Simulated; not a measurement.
Mo (bcc (W type)): measured values beside static-lattice DFT from the program (plane waves, PAW), each functional on its own relaxed cell.

Basis and source of the measured values:
- a, V: static lattice; 0 K; static lattice: zero-point anharmonic expansion removed; as given in Daniel Mejia-Rodriguez, S. B. Trickey, Physical review. B. (2018), arXiv:1807.09216
- B₀: static lattice; 0 K; zero-point energy and finite temperature contributions removed; as given in Vázquez-Parga, Fernández-Martínez, Viñes, J. Chem. Theory Comput. (2023), doi:10.1021/acs.jctc.3c00612
- C11, C12, C44: 0 K or low temperature; 0 K; as given in X. Gong, A. Dal Corso, The Journal of Chemical Physics (2024), arXiv:2406.16634

```
quantity     measured    PBE  PBEsol  r²SCAN
-----------  --------  -----  ------  ------
a (Å)           3.141  3.160   3.129       …
V (Å³/atom)     15.49  15.78   15.32       …
B₀ (GPa)          265    260     281       …
C11 (GPa)         478      –     496       …
C12 (GPa)         160      –     173       …
C44 (GPa)         112      –     107       …
```

What belongs in the gaps?


- a (Å), r²SCAN: 3.151
- V (Å³/atom), r²SCAN: 15.64
- B₀ (GPa), r²SCAN: 272
- C11 (GPa), r²SCAN: 494
- C12 (GPa), r²SCAN: 162
- C44 (GPa), r²SCAN: 106

Errors where the measurement is reduced to the static lattice: a: PBE 0.6 %, PBEsol -0.4 %, r²SCAN 0.3 %; V: PBE 1.9 %, PBEsol -1.1 %, r²SCAN 0.9 %; B₀: PBE -1.9 %, PBEsol 6.1 %, r²SCAN 2.6 %.

Where the basis is not the static lattice, differences also hold thermal and zero-point effects, which the calculations leave out.

All cells were relaxed under the symmetry of their starts (and spin orders); stability against distortions was not tested throughout. Rows with no word on spin ran without spin polarisation. Spin–orbit coupling is left out wherever it is not named.

Potentials: the earlier of the program's two PAW sets. The files were generated under PBE; for other functionals the program regenerates the frozen cores, and for LDA and PBEsol the local potential too.

The program is a plane-wave DFT code.
